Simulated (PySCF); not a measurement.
# silicon dioxide (SiO2): electronic excitations at several levels of theory

Aim: compute the electronic excitations of silicon dioxide (SiO2) (`O=[Si]=O`) at several levels, and see how far they spread and what each costs.

Programs: PySCF 2.14.0, with density-fitted response routines of our own. Each step states its level of theory. These are calculated values for one molecule in the gas phase, unless marked as measured. Atoms are numbered from 0 throughout.

**Experimental background.**

NIST CCCBDB Release 22 (SRD 101), experimental dipoles reports, for the gas: dipole moment 0 D.

How close the calculation comes is told below.

### Step 1. The molecule as given

3 atoms, charge 0, multiplicity 1; geometry from: GFN2-xTB. The atoms were then displaced at random by about 0.03 Å, so the start is not that level's minimum.

Bonds of the start (Å): O0–Si1 1.41, Si1–O2 1.45.

### Step 2. Geometry optimisation at PBE0-D3(BJ)/def2-SVP

Job settings and geometry (Å):

```
{"job": {"xc": "PBE0", "basis": "def2-SVP", "d3": "d3bj", "grid": 1, "shake": 0.03, "kind": "geom"}, "charge": 0, "multiplicity": 1}
O     -1.420400     0.096480     0.000270
Si    -0.009460     0.088170    -0.014790
O      1.436420     0.023460    -0.030480
```

On the command line:

```console
$ OMP_NUM_THREADS=1 python probes_run.py task.json out
```

This one command runs all jobs of the session in turn.

The log of the run:

```text
step   0  E = -439.41375877  max force = 0.169925
step   1  E = -439.43444639  max force = 0.037214
step   2  E = -439.43567221  max force = 0.009359
step   3  E = -439.43575148  max force = 0.001589
step   4  E = -439.43575453  max force = 0.000384
optimisation converged
```

Run time: 2.5 s. Hardware: 1 thread of Arm Neoverse V1, shared host; peak memory 0.24 GiB.

Step by step:

| step | energy from step 0 (eV) | largest force component (eV/Å) |
| --- | --- | --- |
| 0 | 0.0000 | 8.7379 |
| 1 | -0.5629 | 1.9136 |
| 2 | -0.5963 | 0.4813 |
| 3 | -0.5985 | 0.0817 |
| 4 | -0.5985 | 0.0197 |

Distances of close pairs at the start and the end, largest changes first:

| bond | before (Å) | after (Å) | change (Å) |
| --- | --- | --- | --- |
| O0–Si1 | 1.411 | 1.518 | +0.107 |
| Si1–O2 | 1.447 | 1.519 | +0.071 |

The final coordinates are the input of the step that follows.

| at the end point | value |
| --- | --- |
| point group (found at 0.08 Å tolerance) | Dinfh |
| rotational constants (GHz, main isotopes) | 6.851, 6.851 |
| dipole moment (D) | 0.00 |

### Step 3. TDDFT and polarisability: HF/def2-SVPD

Job settings and geometry (Å):

```
{"job": {"kind": "uv", "xc": "HF", "basis": "def2-SVPD", "ip": true}, "charge": 0, "multiplicity": 1}
O     -1.515192     0.120229     0.009535
Si     0.002093     0.069965    -0.014989
O      1.519659     0.017916    -0.039546
```

With the program's defaults for keys left out, this is: TDDFT HF/def2-SVPD, vertical, gas phase, core orbitals frozen in the response.

The log of the run:

```text
final grid: 34344 points
cycle   1  E = -438.2739976359  dE =  1.455e-01  |g| = 8.453e-01  |ddm| = 2.160e+00
cycle   2  E = -438.3206993725  dE = -4.670e-02  |g| = 7.523e-01  |ddm| = 1.433e+00
cycle   3  E = -438.4339887536  dE = -1.133e-01  |g| = 4.631e-02  |ddm| = 6.835e-01
cycle   4  E = -438.4348339493  dE = -8.452e-04  |g| = 1.436e-02  |ddm| = 1.086e-01
cycle   5  E = -438.4350261994  dE = -1.923e-04  |g| = 5.075e-03  |ddm| = 3.561e-02
cycle   6  E = -438.4350549878  dE = -2.879e-05  |g| = 8.995e-04  |ddm| = 1.883e-02
cycle   7  E = -438.4350554886  dE = -5.008e-07  |g| = 3.125e-04  |ddm| = 3.558e-03
cycle   8  E = -438.4350555069  dE = -1.830e-08  |g| = 1.419e-04  |ddm| = 4.301e-04
cycle   9  E = -438.4350555111  dE = -4.204e-09  |g| = 1.021e-05  |ddm| = 1.733e-04
cycle  10  E = -438.4350555112  dE = -4.161e-11  |g| = 9.884e-07  |ddm| = 4.248e-05
converged SCF energy = -438.4350555112

Static polarisability (au): isotropic 25.492, principal 22.001 22.001 32.473

Singlet excitations
state   eV       nm        f      main configurations
  1   5.3861    230.2   0.00000   H-1->L 0.84, H-1->L+3 0.12
  2   5.3861    230.2   0.00000   H->L 0.84, H->L+3 0.12
  3   6.9849    177.5   0.09932   H-2->L 0.84, H-2->L+3 0.11
  4   6.9849    177.5   0.09933   H-3->L 0.84, H-3->L+3 0.11
  5   7.5596    164.0   0.06039   H-4->L 0.71, H-4->L+3 0.09, H-1->L+2 0.08
  6   7.9773    155.4   0.00000   H->L+2 0.47, H-1->L+1 0.47
  7   8.1960    151.3   0.00000   H-1->L+2 0.47, H->L+1 0.47
  8   8.1960    151.3   0.00000   H->L+2 0.47, H-1->L+1 0.47
  9   9.0569    136.9   0.00000   H-3->L+2 0.46, H-2->L+1 0.46
 10   9.4620    131.0   0.00000   H-2->L+2 0.46, H-3->L+1 0.46

Triplet excitations (Tamm-Dancoff, eV): 4.8902 4.8902 5.7987 5.7987
Vertical ionisation energy (delta-SCF) = 11.4465 eV
```

Wall time 1 s (1 thread of Arm Neoverse V1, shared host); peak memory 0.25 GiB.

The orbitals next to the gap, with their largest atomic shares:

| orbital | eV | atoms |
| --- | --- | --- |
| HOMO−3 | -15.13 | O0 42 %, O2 42 %, Si1 17 % |
| HOMO−2 | -15.13 | O0 42 %, O2 42 %, Si1 17 % |
| HOMO−1 | -14.00 | O2 42 %, O0 42 %, Si1 16 % |
| HOMO | -14.00 | O2 42 %, O0 42 %, Si1 16 % |
| LUMO | -0.40 | Si1 72 %, O2 14 %, O0 14 % |
| LUMO+1 | 2.75 | Si1 43 %, O0 29 %, O2 28 % |
| LUMO+2 | 2.75 | Si1 43 %, O0 29 %, O2 28 % |

With each of the 10 states as a Gaussian band of 0.4 eV half-width at 1/e, the curve within the window shown has maxima at 177 nm (ε 8,400) L/(mol cm). Beyond the last state computed it falls off for lack of states. The curve at chosen wavelengths:

nm, ε (L/mol/cm) and a bar:
```
      127          0 
      132          0 
      138          0 
      143          1 
      148         38 
      153        389 #
      159       1847 #######
      164       3465 #############
      169       5511 ####################
      175       8156 ##############################
      180       7728 ############################
      185       4895 ##################
      190       2151 ########
      196        531 ##
      201        124 
      206         23 
      211          4 
      217          0 
      222          0 
      227          0 
      233          0 
      238          0 
      243          0 
      248          0 
      254          0 
      259          0
```

Ground-state properties from the same run:

| property | computed | measured |
| --- | --- | --- |
| dipole moment (D) | 0.01 | 0.00 |
| polarisability (Å³) | 3.78 | – |
| HOMO–LUMO gap (eV) | 13.60 | – |
| −ε(HOMO) (eV) | 14.00 | – |

Measured: gas; NIST CCCBDB Release 22 (SRD 101), experimental dipoles.

### Step 4. Excited states and response: LDA/def2-SVPD

Job settings and geometry (Å):

```
{"job": {"kind": "uv", "xc": "LDA", "basis": "def2-SVPD", "ip": true}, "charge": 0, "multiplicity": 1}
O     -1.515192     0.120229     0.009535
Si     0.002093     0.069965    -0.014989
O      1.519659     0.017916    -0.039546
```

Method: TDDFT LDA/def2-SVPD, vertical, gas phase, core orbitals frozen in the response.

The log of the run:

```text
coarse grid: 3800 points
cycle   1  E = -437.0890627050  dE =  6.205e-01  |g| = 1.315e+00  |ddm| = 2.590e+00
cycle   2  E = -434.0389547871  dE =  3.050e+00  |g| = 3.628e+00  |ddm| = 4.651e+00
cycle   3  E = -437.4696881456  dE = -3.431e+00  |g| = 1.378e-01  |ddm| = 3.881e+00
cycle   4  E = -437.4748528608  dE = -5.165e-03  |g| = 7.160e-02  |ddm| = 2.806e-01
cycle   5  E = -437.4761062238  dE = -1.253e-03  |g| = 2.449e-02  |ddm| = 1.439e-01
cycle   6  E = -437.4760770432  dE =  2.918e-05  |g| = 2.723e-02  |ddm| = 2.580e-02
cycle   7  E = -437.4762317562  dE = -1.547e-04  |g| = 4.128e-03  |ddm| = 1.629e-02
cycle   8  E = -437.4762352337  dE = -3.478e-06  |g| = 7.343e-04  |ddm| = 2.915e-03
final grid: 34344 points
cycle   9  E = -437.5447398386  dE = -1.697e-06  |g| = 3.647e-03  |ddm| = 1.018e-02
cycle  10  E = -437.5447168067  dE =  2.303e-05  |g| = 1.122e-02  |ddm| = 9.612e-03
cycle  11  E = -437.5447422873  dE = -2.548e-05  |g| = 4.833e-04  |ddm| = 8.223e-03
cycle  12  E = -437.5447423394  dE = -5.203e-08  |g| = 1.490e-04  |ddm| = 8.913e-04
cycle  13  E = -437.5447423414  dE = -2.009e-09  |g| = 1.130e-04  |ddm| = 1.507e-04
cycle  14  E = -437.5447423441  dE = -2.735e-09  |g| = 1.889e-06  |ddm| = 8.324e-05
cycle  15  E = -437.5447423441  dE =  4.547e-13  |g| = 2.685e-07  |ddm| = 2.318e-06
converged SCF energy = -437.5447423441

Static polarisability (au): isotropic 31.081, principal 25.938 25.938 41.366

Singlet excitations
state   eV       nm        f      main configurations
  1   4.1875    296.1   0.00000   H->L 1.00
  2   4.1876    296.1   0.00000   H-1->L 1.00
  3   5.4701    226.7   0.06267   H-2->L 0.99
  4   5.4701    226.7   0.06267   H-3->L 0.99
  5   5.9879    207.1   0.04899   H-4->L 0.82, H->L+2 0.09, H-1->L+1 0.09
  6   6.7354    184.1   0.00000   H->L+1 0.50, H-1->L+2 0.50
  7   6.9980    177.2   0.00000   H-1->L+2 0.48, H->L+1 0.48
  8   6.9980    177.2   0.00000   H-1->L+1 0.48, H->L+2 0.48
  9   7.4425    166.6   0.00000   H-5->L 0.83, H-2->L+2 0.09, H-3->L+1 0.09
 10   7.7658    159.7   0.00000   H-2->L+1 0.50, H-3->L+2 0.50

Triplet excitations (Tamm-Dancoff, eV): 3.8175 3.8175 4.6947 4.6947
Vertical ionisation energy (delta-SCF) = 12.6932 eV
Vertical electron affinity (delta-SCF) = 1.6127 eV
```

Run time: 5.6 s. Hardware: 1 thread of Arm Neoverse V1, shared host; peak memory 0.25 GiB.

Key values: HOMO -8.71 eV, LUMO -4.70 eV; lowest singlet 4.19 eV.

### Step 5. Ultraviolet spectrum: PBE/def2-SVPD

Job settings and geometry (Å):

```
{"job": {"kind": "uv", "xc": "PBE", "basis": "def2-SVPD", "ip": true}, "charge": 0, "multiplicity": 1}
O     -1.515192     0.120229     0.009535
Si     0.002093     0.069965    -0.014989
O      1.519659     0.017916    -0.039546
```

With the program's defaults for keys left out, this is: TDDFT PBE/def2-SVPD, vertical, gas phase, core orbitals frozen in the response.

The log of the run:

```text
coarse grid: 3800 points
cycle   1  E = -438.9660703066  dE =  6.344e-01  |g| = 1.335e+00  |ddm| = 2.492e+00
cycle   2  E = -435.9489586938  dE =  3.017e+00  |g| = 3.608e+00  |ddm| = 4.596e+00
cycle   3  E = -439.3549627836  dE = -3.406e+00  |g| = 1.639e-01  |ddm| = 3.833e+00
cycle   4  E = -439.3625893911  dE = -7.627e-03  |g| = 6.857e-02  |ddm| = 2.800e-01
cycle   5  E = -439.3637231633  dE = -1.134e-03  |g| = 2.410e-02  |ddm| = 1.497e-01
cycle   6  E = -439.3636568838  dE =  6.628e-05  |g| = 2.979e-02  |ddm| = 2.720e-02
cycle   7  E = -439.3638452751  dE = -1.884e-04  |g| = 3.640e-03  |ddm| = 1.759e-02
cycle   8  E = -439.3638478968  dE = -2.622e-06  |g| = 7.833e-04  |ddm| = 2.463e-03
final grid: 34344 points
cycle   9  E = -439.4538530512  dE =  5.246e-05  |g| = 1.898e-02  |ddm| = 3.018e-02
cycle  10  E = -439.4532069536  dE =  6.461e-04  |g| = 5.902e-02  |ddm| = 5.191e-02
cycle  11  E = -439.4539237211  dE = -7.168e-04  |g| = 1.407e-03  |ddm| = 4.280e-02
cycle  12  E = -439.4539242402  dE = -5.190e-07  |g| = 1.474e-04  |ddm| = 2.980e-03
cycle  13  E = -439.4539242375  dE =  2.644e-09  |g| = 1.845e-04  |ddm| = 1.801e-04
cycle  14  E = -439.4539242449  dE = -7.350e-09  |g| = 6.363e-06  |ddm| = 1.122e-04
cycle  15  E = -439.4539242449  dE = -7.617e-12  |g| = 1.841e-06  |ddm| = 2.134e-05
converged SCF energy = -439.4539242449

Static polarisability (au): isotropic 31.295, principal 26.193 26.193 41.498

Singlet excitations
state   eV       nm        f      main configurations
  1   4.1652    297.7   0.00000   H->L 1.00
  2   4.1653    297.7   0.00000   H-1->L 1.00
  3   5.4289    228.4   0.06517   H-2->L 0.99
  4   5.4289    228.4   0.06517   H-3->L 0.99
  5   5.9873    207.1   0.04940   H-4->L 0.82, H->L+2 0.09, H-1->L+1 0.09
  6   6.7674    183.2   0.00000   H->L+1 0.50, H-1->L+2 0.50
  7   6.9626    178.1   0.00000   H-1->L+2 0.48, H->L+1 0.48
  8   6.9626    178.1   0.00000   H-1->L+1 0.48, H->L+2 0.48
  9   7.4826    165.7   0.00000   H-5->L 0.83, H-2->L+2 0.09, H-3->L+1 0.09
 10   7.7871    159.2   0.00000   H-2->L+1 0.50, H-3->L+2 0.50

Triplet excitations (Tamm-Dancoff, eV): 3.7328 3.7328 4.5316 4.5316
Vertical ionisation energy (delta-SCF) = 12.3780 eV
Vertical electron affinity (delta-SCF) = 1.4762 eV
```

It took 7.5 s on 1 thread of Arm Neoverse V1, shared host; peak memory 0.27 GiB.

This run: HOMO -8.50 eV, LUMO -4.47 eV; lowest singlet 4.17 eV.

### Step 6. Ultraviolet spectrum: B3LYP/def2-SVPD

Job settings and geometry (Å):

```
{"job": {"kind": "uv", "xc": "B3LYP", "basis": "def2-SVPD", "ip": true}, "charge": 0, "multiplicity": 1}
O     -1.515192     0.120229     0.009535
Si     0.002093     0.069965    -0.014989
O      1.519659     0.017916    -0.039546
```

Method: TDDFT B3LYP/def2-SVPD, vertical, gas phase, core orbitals frozen in the response.

The log of the run:

```text
coarse grid: 3800 points
cycle   1  E = -439.3422794247  dE =  5.385e-01  |g| = 1.255e+00  |ddm| = 2.402e+00
cycle   2  E = -437.5532448870  dE =  1.789e+00  |g| = 3.012e+00  |ddm| = 3.796e+00
cycle   3  E = -439.6868332491  dE = -2.134e+00  |g| = 7.765e-02  |ddm| = 2.970e+00
cycle   4  E = -439.6887290559  dE = -1.896e-03  |g| = 2.465e-02  |ddm| = 1.430e-01
cycle   5  E = -439.6888673728  dE = -1.383e-04  |g| = 9.006e-03  |ddm| = 5.857e-02
cycle   6  E = -439.6888702548  dE = -2.882e-06  |g| = 7.987e-03  |ddm| = 8.664e-03
cycle   7  E = -439.6888832315  dE = -1.298e-05  |g| = 1.182e-03  |ddm| = 4.820e-03
cycle   8  E = -439.6888835033  dE = -2.718e-07  |g| = 2.100e-04  |ddm| = 7.435e-04
final grid: 34344 points
cycle   9  E = -439.7599895802  dE = -2.690e-06  |g| = 3.374e-03  |ddm| = 1.557e-02
cycle  10  E = -439.7599794927  dE =  1.009e-05  |g| = 7.860e-03  |ddm| = 7.210e-03
cycle  11  E = -439.7599917664  dE = -1.227e-05  |g| = 2.027e-04  |ddm| = 5.640e-03
cycle  12  E = -439.7599917768  dE = -1.039e-08  |g| = 2.418e-05  |ddm| = 5.984e-04
cycle  13  E = -439.7599917769  dE = -8.072e-11  |g| = 1.571e-05  |ddm| = 3.340e-05
converged SCF energy = -439.7599917769

Static polarisability (au): isotropic 29.885, principal 25.031 25.031 39.593

Singlet excitations
state   eV       nm        f      main configurations
  1   4.3407    285.6   0.00000   H->L 0.99
  2   4.3407    285.6   0.00000   H-1->L 0.99
  3   5.7221    216.7   0.06950   H-2->L 0.99
  4   5.7221    216.7   0.06950   H-3->L 0.99
  5   6.2042    199.8   0.05223   H-4->L 0.82, H->L+2 0.09, H-1->L+1 0.09
  6   6.9902    177.4   0.00000   H->L+1 0.50, H-1->L+2 0.50
  7   7.1614    173.1   0.00000   H-1->L+2 0.47, H->L+1 0.47
  8   7.1614    173.1   0.00000   H-1->L+1 0.47, H->L+2 0.47
  9   7.8520    157.9   0.00000   H-5->L 0.82, H-2->L+2 0.09, H-3->L+1 0.09
 10   8.0629    153.8   0.00000   H-2->L+1 0.50, H-3->L+2 0.50

Triplet excitations (Tamm-Dancoff, eV): 3.9157 3.9158 4.8494 4.8494
Vertical ionisation energy (delta-SCF) = 12.5794 eV
Vertical electron affinity (delta-SCF) = 1.5449 eV
```

Run time: 8.3 s. Hardware: 1 thread of Arm Neoverse V1, shared host; peak memory 0.3 GiB.

In short: HOMO -9.78 eV, LUMO -3.85 eV; lowest singlet 4.34 eV.

### Step 7. TDDFT and polarisability: PBE0/def2-SVPD

Job settings and geometry (Å):

```
{"job": {"kind": "uv", "xc": "PBE0", "basis": "def2-SVPD", "ip": true}, "charge": 0, "multiplicity": 1}
O     -1.515192     0.120229     0.009535
Si     0.002093     0.069965    -0.014989
O      1.519659     0.017916    -0.039546
```

With the program's defaults for keys left out, this is: TDDFT PBE0/def2-SVPD, vertical, gas phase, core orbitals frozen in the response.

The log of the run:

```text
coarse grid: 3800 points
cycle   1  E = -439.0936490225  dE =  4.729e-01  |g| = 1.154e+00  |ddm| = 2.366e+00
cycle   2  E = -437.8263648732  dE =  1.267e+00  |g| = 2.627e+00  |ddm| = 3.296e+00
cycle   3  E = -439.3871309060  dE = -1.561e+00  |g| = 5.936e-02  |ddm| = 2.458e+00
cycle   4  E = -439.3883290199  dE = -1.198e-03  |g| = 1.896e-02  |ddm| = 1.065e-01
cycle   5  E = -439.3884032165  dE = -7.420e-05  |g| = 6.486e-03  |ddm| = 4.736e-02
cycle   6  E = -439.3884060154  dE = -2.799e-06  |g| = 5.110e-03  |ddm| = 5.827e-03
cycle   7  E = -439.3884113051  dE = -5.290e-06  |g| = 8.405e-04  |ddm| = 3.146e-03
final grid: 34344 points
cycle   8  E = -439.4565067727  dE =  1.421e-05  |g| = 1.172e-02  |ddm| = 2.264e-02
cycle   9  E = -439.4564046744  dE =  1.021e-04  |g| = 2.540e-02  |ddm| = 2.486e-02
cycle  10  E = -439.4565337971  dE = -1.291e-04  |g| = 5.292e-04  |ddm| = 1.820e-02
cycle  11  E = -439.4565338271  dE = -2.994e-08  |g| = 4.081e-04  |ddm| = 1.100e-03
cycle  12  E = -439.4565338621  dE = -3.499e-08  |g| = 3.120e-05  |ddm| = 2.881e-04
cycle  13  E = -439.4565338623  dE = -1.999e-10  |g| = 3.821e-06  |ddm| = 2.750e-05
converged SCF energy = -439.4565338623

Static polarisability (au): isotropic 29.395, principal 24.754 24.754 38.677

Singlet excitations
state   eV       nm        f      main configurations
  1   4.4786    276.8   0.00000   H->L 0.99
  2   4.4786    276.8   0.00000   H-1->L 0.99
  3   5.8647    211.4   0.07371   H-2->L 0.99
  4   5.8647    211.4   0.07371   H-3->L 0.99
  5   6.3895    194.0   0.05171   H-4->L 0.82, H->L+2 0.09, H-1->L+1 0.09
  6   7.1062    174.5   0.00000   H->L+1 0.50, H-1->L+2 0.50
  7   7.3082    169.7   0.00000   H-1->L+2 0.48, H->L+1 0.48
  8   7.3082    169.7   0.00000   H-1->L+1 0.48, H->L+2 0.48
  9   8.0719    153.6   0.00000   H-5->L 0.82, H-2->L+2 0.09, H-3->L+1 0.09
 10   8.1921    151.3   0.00000   H-2->L+1 0.50, H-3->L+2 0.50

Triplet excitations (Tamm-Dancoff, eV): 4.0173 4.0173 4.9030 4.9030
Vertical ionisation energy (delta-SCF) = 12.5742 eV
Vertical electron affinity (delta-SCF) = 1.5105 eV
```

Wall time 6 s (1 thread of Arm Neoverse V1, shared host); peak memory 0.3 GiB.

In short: HOMO -10.07 eV, LUMO -3.56 eV; lowest singlet 4.48 eV.

### Step 8. Ultraviolet spectrum: BHandHLYP/def2-SVPD

Job settings and geometry (Å):

```
{"job": {"kind": "uv", "xc": "BHandHLYP", "basis": "def2-SVPD", "ip": true}, "charge": 0, "multiplicity": 1}
O     -1.515192     0.120229     0.009535
Si     0.002093     0.069965    -0.014989
O      1.519659     0.017916    -0.039546
```

Level: TDDFT BHandHLYP/def2-SVPD, vertical, gas phase, core orbitals frozen in the response.

The log of the run:

```text
coarse grid: 3800 points
cycle   1  E = -439.3596860868  dE =  3.693e-01  |g| = 1.068e+00  |ddm| = 2.275e+00
cycle   2  E = -438.8585440760  dE =  5.011e-01  |g| = 1.888e+00  |ddm| = 2.582e+00
cycle   3  E = -439.6102259981  dE = -7.517e-01  |g| = 3.173e-02  |ddm| = 1.716e+00
cycle   4  E = -439.6105245636  dE = -2.986e-04  |g| = 6.582e-03  |ddm| = 8.250e-02
cycle   5  E = -439.6105388350  dE = -1.427e-05  |g| = 1.855e-03  |ddm| = 7.014e-03
cycle   6  E = -439.6105404220  dE = -1.587e-06  |g| = 1.898e-03  |ddm| = 6.844e-03
final grid: 34344 points
cycle   7  E = -439.6562823331  dE = -1.213e-07  |g| = 3.615e-03  |ddm| = 1.093e-02
cycle   8  E = -439.6562754211  dE =  6.912e-06  |g| = 6.881e-03  |ddm| = 6.468e-03
cycle   9  E = -439.6562850418  dE = -9.621e-06  |g| = 1.400e-04  |ddm| = 4.236e-03
cycle  10  E = -439.6562850443  dE = -2.463e-09  |g| = 1.270e-04  |ddm| = 2.362e-04
cycle  11  E = -439.6562850480  dE = -3.732e-09  |g| = 2.487e-05  |ddm| = 1.075e-04
cycle  12  E = -439.6562850482  dE = -2.183e-10  |g| = 4.570e-06  |ddm| = 6.242e-05
converged SCF energy = -439.6562850482

Static polarisability (au): isotropic 27.857, principal 23.527 23.527 36.517

Singlet excitations
state   eV       nm        f      main configurations
  1   4.7158    262.9   0.00000   H->L 0.97
  2   4.7158    262.9   0.00000   H-1->L 0.97
  3   6.2162    199.5   0.07890   H-2->L 0.96
  4   6.2162    199.5   0.07890   H-3->L 0.96
  5   6.6870    185.4   0.05494   H-4->L 0.81, H->L+2 0.09, H-1->L+1 0.09
  6   7.3685    168.3   0.00000   H->L+1 0.49, H-1->L+2 0.49
  7   7.5561    164.1   0.00000   H->L+2 0.46, H-1->L+1 0.46
  8   7.5561    164.1   0.00000   H-1->L+2 0.46, H->L+1 0.46
  9   8.4765    146.3   0.00000   H-2->L+1 0.49, H-3->L+2 0.49
 10   8.5210    145.5   0.00000   H-5->L 0.80, H-3->L+1 0.09, H-2->L+2 0.09

Triplet excitations (Tamm-Dancoff, eV): 4.2756 4.2757 5.2826 5.2826
Vertical ionisation energy (delta-SCF) = 12.5623 eV
Vertical electron affinity (delta-SCF) = 1.4327 eV
```

Wall time 5.3 s (1 thread of Arm Neoverse V1, shared host); peak memory 0.3 GiB.

In short: HOMO -11.55 eV, LUMO -2.68 eV; lowest singlet 4.72 eV.

### Step 9. Ultraviolet spectrum: CAM-B3LYP/def2-SVPD

Job settings and geometry (Å):

```
{"job": {"kind": "uv", "xc": "CAM-B3LYP", "basis": "def2-SVPD", "ip": true}, "charge": 0, "multiplicity": 1}
O     -1.515192     0.120229     0.009535
Si     0.002093     0.069965    -0.014989
O      1.519659     0.017916    -0.039546
```

Method: TDDFT CAM-B3LYP/def2-SVPD, vertical, gas phase, core orbitals frozen in the response.

The log of the run:

```text
coarse grid: 3800 points
cycle   1  E = -439.3424975483  dE =  3.945e-01  |g| = 1.140e+00  |ddm| = 2.332e+00
cycle   2  E = -438.6653720040  dE =  6.771e-01  |g| = 2.155e+00  |ddm| = 2.984e+00
cycle   3  E = -439.6271906907  dE = -9.618e-01  |g| = 2.808e-02  |ddm| = 2.031e+00
cycle   4  E = -439.6274441456  dE = -2.535e-04  |g| = 1.057e-02  |ddm| = 8.539e-02
cycle   5  E = -439.6274698491  dE = -2.570e-05  |g| = 3.140e-03  |ddm| = 1.143e-02
cycle   6  E = -439.6274723592  dE = -2.510e-06  |g| = 2.550e-03  |ddm| = 9.078e-03
final grid: 34344 points
cycle   7  E = -439.6993703236  dE =  2.382e-07  |g| = 5.624e-03  |ddm| = 1.480e-02
cycle   8  E = -439.6993502218  dE =  2.010e-05  |g| = 1.161e-02  |ddm| = 9.946e-03
cycle   9  E = -439.6993765788  dE = -2.636e-05  |g| = 4.001e-04  |ddm| = 6.786e-03
cycle  10  E = -439.6993766044  dE = -2.559e-08  |g| = 1.479e-04  |ddm| = 3.474e-04
cycle  11  E = -439.6993766100  dE = -5.562e-09  |g| = 3.733e-05  |ddm| = 2.289e-04
cycle  12  E = -439.6993766105  dE = -4.882e-10  |g| = 4.834e-06  |ddm| = 8.526e-05
converged SCF energy = -439.6993766105

Static polarisability (au): isotropic 29.194, principal 24.473 24.473 38.636

Singlet excitations
state   eV       nm        f      main configurations
  1   4.5096    274.9   0.00000   H->L 0.98
  2   4.5096    274.9   0.00000   H-1->L 0.98
  3   6.0063    206.4   0.07511   H-2->L 0.97
  4   6.0063    206.4   0.07511   H-3->L 0.97
  5   6.3818    194.3   0.05505   H-4->L 0.82, H->L+2 0.08, H-1->L+1 0.08
  6   7.1818    172.6   0.00000   H->L+1 0.49, H-1->L+2 0.49
  7   7.3750    168.1   0.00000   H-1->L+2 0.48, H->L+1 0.48
  8   7.3751    168.1   0.00000   H-1->L+1 0.48, H->L+2 0.48
  9   8.1467    152.2   0.00000   H-5->L 0.82, H-2->L+2 0.08, H-3->L+1 0.08
 10   8.3238    149.0   0.00000   H-2->L+1 0.49, H-3->L+2 0.49

Triplet excitations (Tamm-Dancoff, eV): 4.0714 4.0714 5.1060 5.1060
Vertical ionisation energy (delta-SCF) = 12.7839 eV
Vertical electron affinity (delta-SCF) = 1.5753 eV
```

It took 6.6 s on 1 thread of Arm Neoverse V1, shared host; peak memory 0.3 GiB.

In short: HOMO -11.51 eV, LUMO -2.57 eV; lowest singlet 4.51 eV.

(Part 1 of 2 ends here.)
